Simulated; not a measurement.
According to DFT-LDA with PAW potentials, WC in the hexagonal phase (P-6m2; W on 1a, C on 1f) relaxes to a = 2.884 Å, c = 2.812 Å. C has 6 nearest neighbours from 2.18 Å (trigonal prismatic). Its formation energy from the elements is -0.25 eV/atom, with no fitted shifts.

Electronic character: metallic (no gap).

An equation-of-state fit gives a bulk modulus of 4210 kbar. The phonon dispersion is stable (no imaginary branch). The highest mode at Γ lies at 78.1 meV.

Measured, for comparison: ΔH_f (eV/atom) -0.21 [room temperature; 298 K; as given in Amanda Wang, Ryan Kingsbury, Matthew McDermott et al., Scientific Reports (2021), doi:10.1038/s41598-021-94550-5] against -0.25. The calculation is for a static lattice.

Symmetry was held in the LDA relaxation. The run is not spin-polarised. As this level gives no gap, phonon frequencies hold no LO–TO term and depend on the k-mesh and smearing (Fermi–Dirac, 0.1 eV here). The references are the lowest solids computed at this level, not always the standard phases. Spin–orbit coupling is left out wherever it is not named.

Potentials: the later of the program's two PAW sets.
